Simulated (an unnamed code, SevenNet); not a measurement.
## How well does each level of theory give the bulk modulus B0 of zinc-blende AlSb?

Reference value: 58.2 GPa (measured, temperature not stated, no zero-point or thermal correction; as tabulated in Toher et al. (2017), arXiv:1611.05714).

Task: What do SevenNet-0, PBE, PBEsol-D3(BJ), r²SCAN, r²SCAN0 give, and how far is each from the reference?

Result: 
```csv
level (code),value (GPa),cell (Å³/atom),difference (%)
SevenNet-0,49.9,30.23,-14.3
PBE (unnamed code),49.3,30.15,-15.3
PBEsol-D3(BJ) (unnamed code),57.9,28.30,-0.5
r²SCAN (unnamed code),55.7,29.46,-4.3
r²SCAN0 (unnamed code),60.3,28.98,+3.6
```

The reference's temperature isn't stated, so close values are not ranked against it.

The measured value isn't corrected to a static lattice, so vibrations enter the comparison. A static lattice is as a rule stiffer than a warm one, by over a tenth in soft solids.  Each level is taken at its own relaxed cell. Cutoffs and k meshes differ between the levels. The unnamed code's density-functional and Hartree–Fock values are scalar-relativistic unless marked +SOC, with PAW data made under PBE.

Machine-learned potentials (SevenNet-0) are trained on DFT data: a solid inside that data is no test of them.

Differences are worked out from the printed values.

The unnamed code is a quantum-chemistry and plane-wave program.
